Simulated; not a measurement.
**BHF (doublet): correlated methods under varied settings at a displaced geometry (v2)**

What do other methods and options give for BHF (doublet) at this geometry, and how long do they take?

Method: the settings change from run to run; program: unnamed code, Gaussian basis.

31 further runs of the same task are left out: 12 for a known fault of the program, 8 that didn't finish, 11 set aside as unsound or not needed. Runs told in other sessions of the task aren't counted.

**1. The system**

The geometry is a PBE0/def2-TZVP stationary point (not a proven minimum) with its atoms shifted at random (size 0.100 Å).

3 atoms, charge 0, spin multiplicity 2.

Atoms are counted from 1 here; the program's logs count them from 0.

Bond lengths: B1–F2 1.302 Å, B1–H3 1.194 Å. Angles: F2–B1–H3 120.4°.

As a file:

```
B     0.1045   -0.1977    0.7509
F    -0.0603    0.0773   -0.5108
H     0.0163    0.6635    1.5738
```

**2. BCCD(T) on ROHF/6-31G**

File in.yaml:

```yaml
crystal:
  periodic: [false, false, false]
  atoms:
    - {symbol: B, position_ang: [0.104529, -0.197719, 0.750879]}
    - {symbol: F, position_ang: [-0.060345, 0.077310, -0.510780]}
    - {symbol: H, position_ang: [0.016275, 0.663495, 1.573758]}
basis:
  gaussian: {orbitals: 6-31G}
magnetization: {spin_polarized: false, initial_magnetization: 1}
correlation: {method: bccd_t, electrons: outside_noble_gas}
output: {forces: true}
```

Launch:

```console
> dft run in.yaml --threads 1 --pin off --events-out ev --progress --plain --max-ram 2393MiB
```

Log (excerpt; [...] marks lines left out):

```text
Functional definition: HF
  name "HF"
  cite "Fock, Z. Phys. 61, 126 (1930) doi:10.1007/BF01340294"
  parent pbe
[...]
233 factors; integrals over basis functions are off by at most 2.7e-4 eV
[...]
mean field -3391.54350681 eV, -124.6369250045 hartree, gradient 2.7e-6 eV, S^2 0.750000; 1 other end points of the search recorded, 0 dependent functions left out
determinant -3391.54350681 eV, -124.6369250045 hartree, with singles and doubles -3396.17577122 eV, -124.8071575818 hartree
determinant -3388.85983138 eV, -124.5383017516 hartree, with singles and doubles -3393.80445440 eV, -124.7200132961 hartree
2 core orbitals not correlated: weight in the atoms' cores, before any rotation towards them, 1.000 or more for the frozen orbitals, at most 0.000 for the correlated occupied ones
reference -3391.54350681 eV, -124.6369250045 hartree; 6, 5 occupied and 12, 13 virtual orbitals, 233 factors
second order -4.40640388 eV of doubles, -0.01105594 eV of singles
cycle   1  -4.60911413 eV  change    2.3e-2 eV  update   1.2e-2
[...]
cycle  10  -4.60564592 eV  change    5.0e-7 eV  update   7.0e-7
perturbative correction -0.11659508 eV, -0.0042847903 hartree
[...]
Total energy: -3396.26574781 eV, -124.8104641605 hartree
Atom 0 at     0.104529    -0.197719     0.750879 Å, force     0.413026    -0.841688     2.840140 eV/Å
Atom 1 at    -0.060345     0.077310    -0.510780 Å, force    -0.401928     0.597985    -3.227740 eV/Å
Atom 2 at     0.016275     0.663495     1.573758 Å, force    -0.011098     0.243702     0.387601 eV/Å
Dipole moment:     0.008631     0.026307     0.151456 e Å
```

It took 0.78 s on 1 thread of Arm Neoverse V1, shared host.

From the report: correlation -4.7222 eV; largest double amplitude 0.04.

**3. MRCISD+Q(3,5)/cc-pVDZ**

in.yaml: that of step 2 with these lines changed.

```diff
@@ -7,5 +7,5 @@
 basis:
-  gaussian: {orbitals: 6-31G}
+  gaussian: {orbitals: cc-pVDZ}
 magnetization: {spin_polarized: false, initial_magnetization: 1}
-correlation: {method: bccd_t, electrons: outside_noble_gas}
-output: {forces: true}
+hamiltonian: {pseudopotentials: {relativity: scalar}}
+correlation: {method: fic_mrcisd_q, electrons: outside_noble_gas, active_space: {window: {electrons: 3, orbitals: 5}}}
```

The command is unchanged.

Log (excerpt; [...] marks lines left out):

```text
Functional definition: HF
  name "HF"
  cite "Fock, Z. Phys. 61, 126 (1930) doi:10.1007/BF01340294"
  parent pbe
[...]
304 factors; integrals over basis functions are off by at most 8.9e-4 eV
[...]
mean field -3395.16941102 eV, -124.7701745264 hartree, gradient 2.5e-6 eV, S^2 0.750000; 0 other end points of the search recorded, 0 dependent functions left out
reference -3395.16941102 eV, -124.7701745264 hartree; 8, 7 occupied and 25, 26 virtual orbitals, 304 factors
state -3395.87566321 eV, -124.7961288158 hartree
contracted CI cycle   1: correlation 0.00000000 eV, 0.0000000000 hartree, residual 3.06e1 eV
contracted CI cycle   2: correlation -6.01845556 eV, -0.2211741623 hartree, residual 3.80e0 eV
contracted CI cycle   3: correlation -6.19583967 eV, -0.2276929083 hartree, residual 1.41e0 eV
contracted CI cycle   4: correlation -6.21985080 eV, -0.2285753008 hartree, residual 4.93e-1 eV
contracted CI cycle   5: correlation -6.22358825 eV, -0.2287126495 hartree, residual 2.07e-1 eV
contracted CI cycle   6: correlation -6.22415681 eV, -0.2287335438 hartree, residual 8.00e-2 eV
contracted CI cycle   7: correlation -6.22423614 eV, -0.2287364592 hartree, residual 2.92e-2 eV
contracted CI cycle   8: correlation -6.22424717 eV, -0.2287368645 hartree, residual 9.88e-3 eV
contracted CI cycle   9: correlation -6.22424849 eV, -0.2287369130 hartree, residual 3.74e-3 eV
contracted CI cycle  10: correlation -6.22424866 eV, -0.2287369192 hartree, residual 1.20e-3 eV
state -3395.87566321 eV, -124.7961288158 hartree; corrected -3402.45991446 eV, -125.0380955861 hartree
Total energy: -3402.45991446 eV, -125.0380955861 hartree
Relativity: scalar
```

Run time: 1 s. Hardware: 1 thread of Arm Neoverse V1, shared host.

From the report: 28 determinants; active occupations 1.97, 1.00, 0.01, 0.01, 0.01.

**4. HF (UHF)/cc-pVDZ**

File in.yaml:

```yaml
crystal:
  periodic: [false, false, false]
  atoms:
    - {symbol: B, position_ang: [0.104529, -0.197719, 0.750879]}
    - {symbol: F, position_ang: [-0.060345, 0.077310, -0.510780]}
    - {symbol: H, position_ang: [0.016275, 0.663495, 1.573758]}
basis:
  gaussian: {orbitals: cc-pVDZ}
magnetization: {spin_polarized: true, initial_magnetization: 1}
hamiltonian: {xc: hf}
scf: {lower_state_search: off}
output: {forces: true, orbitals: {seedname: orbitals}}
```

Same command.

Log (excerpt; [...] marks lines left out):

```text
Functional definition: HF
  name "HF"
  cite "Fock, Z. Phys. 61, 126 (1930) doi:10.1007/BF01340294"
  parent pbe
[...]
304 factors; integrals over basis functions are off by at most 8.9e-4 eV
[...]
mean field -3392.82767007 eV, -124.6841171337 hartree, gradient 2.8e-6 eV, S^2 0.752856; 0 other end points of the search recorded, 0 dependent functions left out
[...]
reference -3392.82767007 eV, -124.6841171337 hartree; 8, 7 occupied and 25, 26 virtual orbitals, 304 factors
Total energy: -3392.82767007 eV, -124.6841171337 hartree
Atom 0 at     0.104529    -0.197719     0.750879 Å, force     0.070177    -0.188193     0.387761 eV/Å
Atom 1 at    -0.060345     0.077310    -0.510780 Å, force    -0.066207     0.065512    -0.600908 eV/Å
Atom 2 at     0.016275     0.663495     1.573758 Å, force    -0.003971     0.122681     0.213147 eV/Å
Dipole moment:     0.008414     0.025663     0.147687 e Å
Checks for a lower state left out: stability, starts, cluster_reference, orbital_swaps, neighbouring_geometries, increment
```

Run time: 0.18 s. Hardware: 1 thread of Arm Neoverse V1, shared host.

From the report: ⟨S²⟩ of the determinant 0.753 (pure doublet: 0.75).

**5. CCSD/cc-pVDZ**

File in.yaml:

```yaml
crystal:
  periodic: [false, false, false]
  atoms:
    - {symbol: B, position_ang: [0.104529, -0.197719, 0.750879]}
    - {symbol: F, position_ang: [-0.060345, 0.077310, -0.510780]}
    - {symbol: H, position_ang: [0.016275, 0.663495, 1.573758]}
basis:
  gaussian: {orbitals: cc-pVDZ, point_charges: [{charge: 1.00, position_ang: [2.797, 0.829, -0.289]}]}
magnetization: {spin_polarized: false, initial_magnetization: 1}
hamiltonian: {xc: {name: PBE0}}
correlation: {method: ccsd, electrons: all}
scf: {lower_state_search: off}
```

Launched as before.

Log (excerpt; [...] marks lines left out):

```text
Functional definition: PBE0
  name "PBE0"
  cite "Adamo & Barone, J. Chem. Phys. 110, 6158 (1999) doi:10.1063/1.478522"
  cite "Perdew, Burke & Ernzerhof, Phys. Rev. Lett. 77, 3865 (1996) doi:10.1103/PhysRevLett.77.3865"
  parent pbe
[...]
304 factors; integrals over basis functions are off by at most 7.1e-4 eV
[...]
mean field -3404.59858020 eV, -125.1166901025 hartree, gradient 7.1e-6 eV, S^2 0.750000; 0 other end points of the search recorded, 0 dependent functions left out
reference -3392.48184425 eV, -124.6714082696 hartree; 8, 7 occupied and 25, 26 virtual orbitals, 304 factors
second order -7.26631915 eV of doubles, -0.23384817 eV of singles
cycle   1  -7.29341411 eV  change    2.0e-1 eV  update   8.2e-2
[...]
cycle  12  -7.56492149 eV  change    7.5e-6 eV  update   7.1e-6
Total energy: -3400.04676574 eV, -124.9494140065 hartree
Checks for a lower state left out: stability, starts, cluster_reference, orbital_swaps, neighbouring_geometries, increment
```

Run time: 0.91 s. Hardware: 1 thread of Arm Neoverse V1, shared host.

From the report: correlation -7.5649 eV; T1 0.010; largest double amplitude 0.03. The orbitals are Kohn-Sham ones, so correlation energy and T1 don't compare with those on Hartree-Fock orbitals.

**6. NEVPT2(3,8)/6-31G**

File in.yaml:

```yaml
crystal:
  periodic: [false, false, false]
  atoms:
    - {symbol: B, position_ang: [0.104529, -0.197719, 0.750879]}
    - {symbol: F, position_ang: [-0.060345, 0.077310, -0.510780]}
    - {symbol: H, position_ang: [0.016275, 0.663495, 1.573758]}
basis:
  gaussian: {orbitals: 6-31G}
magnetization: {spin_polarized: false, initial_magnetization: 1}
correlation: {method: sc_nevpt2, electrons: all, active_space: {window: {electrons: 3, orbitals: 8}}}
scf: {lower_state_search: light}
output: {forces: true}
```

The command is unchanged.

Log (excerpt; [...] marks lines left out):

```text
Functional definition: HF
  name "HF"
  cite "Fock, Z. Phys. 61, 126 (1930) doi:10.1007/BF01340294"
  parent pbe
[...]
233 factors; integrals over basis functions are off by at most 2.7e-4 eV
[...]
mean field -3391.54350681 eV, -124.6369250045 hartree, gradient 2.7e-6 eV, S^2 0.750000; 0 other end points of the search recorded, 0 dependent functions left out
reference -3391.54350681 eV, -124.6369250045 hartree; 8, 7 occupied and 12, 13 virtual orbitals, 233 factors
state -3392.24123687 eV, -124.6625661113 hartree
state -3392.24123687 eV, -124.6625661113 hartree; corrected -3396.23921577 eV, -124.8094891259 hartree
state -3392.08242596 eV, -124.6567299180 hartree
state -3392.08242596 eV, -124.6567299180 hartree; corrected -3396.03099765 eV, -124.8018372510 hartree
state -3392.24123687 eV, -124.6625661113 hartree; corrected -3396.23921577 eV, -124.8094891259 hartree
the orbitals are reached from a further start. From the first start the search ends at -3392.08242473 eV, -124.6567298727 hartree
[...]
Total energy: -3396.23921577 eV, -124.8094891259 hartree
Atom 0 at     0.104529    -0.197719     0.750879 Å, force     0.365672    -0.708160     2.592210 eV/Å
Atom 1 at    -0.060345     0.077310    -0.510780 Å, force    -0.355906     0.571621    -2.769795 eV/Å
Atom 2 at     0.016275     0.663495     1.573758 Å, force    -0.009767     0.136539     0.177585 eV/Å
Dipole moment:     0.012318     0.018765     0.176758 e Å
```

Run time: 2 s. Hardware: 1 thread of Arm Neoverse V1, shared host.

From the report: 154 determinants; active occupations 1.97, 0.99, 0.02, 0.01, 0.00, 0.00, 0.00, 0.00.

**7. BCCD/cc-pVDZ**

File in.yaml:

```yaml
crystal:
  periodic: [false, false, false]
  atoms:
    - {symbol: B, position_ang: [0.104529, -0.197719, 0.750879]}
    - {symbol: F, position_ang: [-0.060345, 0.077310, -0.510780]}
    - {symbol: H, position_ang: [0.016275, 0.663495, 1.573758]}
basis:
  gaussian: {orbitals: cc-pVDZ, point_charges: [{charge: 1.00, position_ang: [3.683, 0.086, -0.080]}]}
magnetization: {spin_polarized: true, initial_magnetization: 1}
hamiltonian: {xc: {name: PBE}, pseudopotentials: {relativity: scalar}}
correlation: {method: bccd, electrons: valence}
```

Same command.

Log (excerpt; [...] marks lines left out):

```text
Functional definition: PBE
  name "PBE"
  cite "Perdew, Burke & Ernzerhof, Phys. Rev. Lett. 77, 3865 (1996) doi:10.1103/PhysRevLett.77.3865"
  parent pbe
[...]
304 factors; integrals over basis functions are off by at most 7.1e-4 eV
[...]
mean field -3406.78824482 eV, -125.1971587930 hartree, gradient 3.4e-6 eV, S^2 0.751538; 0 other end points of the search recorded, 0 dependent functions left out
2 core orbitals not correlated: weight in the atoms' cores, before any rotation towards them, 1.000 or more for the frozen orbitals, at most 0.000 for the correlated occupied ones
reference -3394.66380523 eV, -124.7515938563 hartree; 6, 5 occupied and 25, 26 virtual orbitals, 304 factors
second order -7.31072897 eV of doubles, -0.36615361 eV of singles
cycle   1  -7.33761025 eV  change    3.2e-1 eV  update   9.4e-2
[...]
cycle  12  -7.64284533 eV  change    8.6e-6 eV  update   5.8e-6
Total energy: -3402.30665055 eV, -125.0324632415 hartree
Relativity: scalar
```

Run time: 1 s. Hardware: 1 thread of Arm Neoverse V1, shared host.

From the report: ⟨S²⟩ of the determinant 0.752 (pure doublet: 0.75); correlation -7.6428 eV; largest double amplitude 0.03.

**8. HF (UHF)/def2-SVP**

File in.yaml:

```yaml
crystal:
  periodic: [false, false, false]
  atoms:
    - {symbol: B, position_ang: [0.104529, -0.197719, 0.750879]}
    - {symbol: F, position_ang: [-0.060345, 0.077310, -0.510780]}
    - {symbol: H, position_ang: [0.016275, 0.663495, 1.573758]}
basis:
  gaussian: {orbitals: def2-SVP, point_charges: [{charge: 0.50, position_ang: [2.978, -0.476, 0.095]}]}
magnetization: {spin_polarized: true, initial_magnetization: 1}
hamiltonian: {xc: hf}
output: {orbitals: {seedname: orbitals}}
```

Launched as before.

Log:

```text
Functional definition: HF
  name "HF"
  cite "Fock, Z. Phys. 61, 126 (1930) doi:10.1007/BF01340294"
  parent pbe
  exchange = exact_x
  correlation = 0
324 factors; integrals over basis functions are off by at most 7.9e-4 eV
mean field evaluation 1: about -3388.6297 eV, gradient 1.5e1 eV
mean field evaluation 2: about -3388.6316 eV, gradient 1.5e1 eV
mean field evaluation 4: about -3389.9056 eV, gradient 2.2e0 eV
mean field evaluation 8: about -3389.9814 eV, gradient 1.1e-1 eV
mean field -3389.98163663 eV, -124.5795273341 hartree, gradient 1.6e-5 eV, S^2 0.752648; 0 other end points of the search recorded, 0 dependent functions left out
reference -3389.98163663 eV, -124.5795273341 hartree; 8, 7 occupied and 25, 26 virtual orbitals, 324 factors
Total energy: -3389.98163663 eV, -124.5795273341 hartree
```

It took 0.15 s on 1 thread of Arm Neoverse V1, shared host.

From the report: ⟨S²⟩ of the determinant 0.753 (pure doublet: 0.75).

**9. BCCD on ROHF/cc-pVDZ**

File in.yaml:

```yaml
crystal:
  periodic: [false, false, false]
  atoms:
    - {symbol: B, position_ang: [0.104529, -0.197719, 0.750879]}
    - {symbol: F, position_ang: [-0.060345, 0.077310, -0.510780]}
    - {symbol: H, position_ang: [0.016275, 0.663495, 1.573758]}
basis:
  gaussian: {orbitals: cc-pVDZ}
magnetization: {spin_polarized: false, initial_magnetization: 1}
correlation: {method: bccd, electrons: outside_noble_gas}
accuracy: high
output: {forces: true}
```

The command is unchanged.

Log (excerpt; [...] marks lines left out):

```text
Functional definition: HF
  name "HF"
  cite "Fock, Z. Phys. 61, 126 (1930) doi:10.1007/BF01340294"
  parent pbe
[...]
643 factors; integrals over basis functions are off by at most 3.2e-9 eV
[...]
mean field -3392.79442649 eV, -124.6828954550 hartree, gradient 1.7e-8 eV, S^2 0.750000; 1 other end points of the search recorded, 0 dependent functions left out
determinant -3392.79442649 eV, -124.6828954550 hartree, with singles and doubles -3400.01784177 eV, -124.9483510702 hartree
determinant -3390.04325886 eV, -124.5817919091 hartree, with singles and doubles -3397.58094520 eV, -124.8587967730 hartree
2 core orbitals not correlated: weight in the atoms' cores, before any rotation towards them, 1.000 or more for the frozen orbitals, at most 0.000 for the correlated occupied ones
reference -3392.79442649 eV, -124.6828954550 hartree; 6, 5 occupied and 25, 26 virtual orbitals, 643 factors
second order -6.83120577 eV of doubles, -0.02141273 eV of singles
cycle   1  -7.20058666 eV  change    2.3e-2 eV  update   1.1e-2
[...]
cycle  19  -7.20013231 eV  change   9.7e-10 eV  update   1.2e-9
[...]
Total energy: -3399.99455880 eV, -124.9474954368 hartree
Atom 0 at     0.104529    -0.197719     0.750879 Å, force     0.155152    -0.523050     0.632797 eV/Å
Atom 1 at    -0.060345     0.077310    -0.510780 Å, force    -0.128442     0.158798    -1.099245 eV/Å
Atom 2 at     0.016275     0.663495     1.573758 Å, force    -0.026710     0.364253     0.466448 eV/Å
Dipole moment:    -0.002829     0.053337     0.080366 e Å
```

Run time: 4.6 s. Hardware: 1 thread of Arm Neoverse V1, shared host.

From the report: correlation -7.2001 eV; largest double amplitude 0.03.

**10. CCSD(T) on UHF/cc-pVDZ**

in.yaml: that of step 9 with these lines changed.

```diff
@@ -8,5 +8,6 @@
   gaussian: {orbitals: cc-pVDZ}
-magnetization: {spin_polarized: false, initial_magnetization: 1}
-correlation: {method: bccd, electrons: outside_noble_gas}
+magnetization: {spin_polarized: true, initial_magnetization: 1}
+correlation: {method: ccsd_t, electrons: valence}
 accuracy: high
+scf: {lower_state_search: full}
 output: {forces: true}
```

The command is unchanged.

Log (excerpt; [...] marks lines left out):

```text
Functional definition: HF
  name "HF"
  cite "Fock, Z. Phys. 61, 126 (1930) doi:10.1007/BF01340294"
  parent pbe
[...]
643 factors; integrals over basis functions are off by at most 3.2e-9 eV
[...]
mean field -3392.82771055 eV, -124.6841186217 hartree, gradient 2.4e-8 eV, S^2 0.752856; 3 other end points of the search recorded, 0 dependent functions left out
determinant -3392.82771055 eV, -124.6841186217 hartree, with singles and doubles -3400.01830142 eV, -124.9483679621 hartree
determinant -3390.21320919 eV, -124.5880374688 hartree, with singles and doubles -3397.57751358 eV, -124.8586706633 hartree
2 core orbitals not correlated: weight in the atoms' cores, before any rotation towards them, 1.000 or more for the frozen orbitals, at most 0.000 for the correlated occupied ones
reference -3392.82771055 eV, -124.6841186217 hartree; 6, 5 occupied and 25, 26 virtual orbitals, 643 factors
second order -6.82609535 eV of doubles, -0.00000000 eV of singles
cycle   1  -7.19109199 eV  change   -5.0e-4 eV  update   5.4e-4
[...]
cycle  16  -7.19123881 eV  change   1.7e-10 eV  update  8.8e-10
perturbative correction -0.13697369 eV, -0.0050336903 hartree
[...]
Total energy: -3400.15592306 eV, -124.9534254640 hartree
Atom 0 at     0.104529    -0.197719     0.750879 Å, force     0.177296    -0.589405     0.740518 eV/Å
Atom 1 at    -0.060345     0.077310    -0.510780 Å, force    -0.146546     0.192761    -1.229878 eV/Å
Atom 2 at     0.016275     0.663495     1.573758 Å, force    -0.030750     0.396644     0.489361 eV/Å
Dipole moment:    -0.005248     0.058759     0.064772 e Å
```

Wall time 3.9 s (1 thread of Arm Neoverse V1, shared host).

From the report: ⟨S²⟩ of the determinant 0.753 (pure doublet: 0.75); correlation -7.3282 eV; T1 0.018; largest double amplitude 0.03.

**11. The runs in one table**

Where basis and cores are those of an earlier UCCSDT(Q)/cc-pVDZ run (-3400.1820 eV), and the records show the same count of frozen orbitals and kind of state, the miss against it is given; a blank cell means that this couldn't be shown.

| level | correlated | functions | energy (eV) | from UCCSDT(Q) (meV) | time |
| --- | --- | --- | --- | --- | --- |
| BCCD(T) on ROHF/6-31G | outside noble gas | 20 | -3396.2657 |  | 0.78 s |
| MRCISD+Q(3,5)/cc-pVDZ (relativity set) | outside noble gas | 33 | -3402.4599 |  | 1 s |
| HF (UHF)/cc-pVDZ |  | 33 | -3392.8277 | 7354.3 | 0.18 s |
| CCSD/cc-pVDZ (beside a point charge, on PBE0 orbitals) | all | 33 | -3400.0468 |  | 0.91 s |
| NEVPT2(3,8)/6-31G | all | 20 | -3396.2392 |  | 2 s |
| BCCD/cc-pVDZ (beside a point charge, on PBE orbitals, relativity set) | valence | 33 | -3402.3067 |  | 1 s |
| HF (UHF)/def2-SVP (beside a point charge) |  | 33 | -3389.9816 |  | 0.15 s |
| BCCD on ROHF/cc-pVDZ | outside noble gas | 33 | -3399.9946 | 187.4 | 4.6 s |
| CCSD(T) on UHF/cc-pVDZ | valence | 33 | -3400.1559 | 26.1 | 3.9 s |

**12. Outcome**

```
quantity                                              value
    runs                                                  9
quickest  HF (UHF)/def2-SVP (beside a point charge), 0.15 s
 slowest                        BCCD on ROHF/cc-pVDZ, 4.6 s
```

In words: Total energies in different bases, with other cores or another treatment of relativity can't be set against each other. BCCD on ROHF/cc-pVDZ took 31 times as long as HF (UHF)/def2-SVP (beside a point charge); the jobs differ in more than the method. Among the correlated runs with a miss given, it spans +26 to +187 meV. Hartree-Fock, CASSCF and CASCI lack dynamic correlation by design.
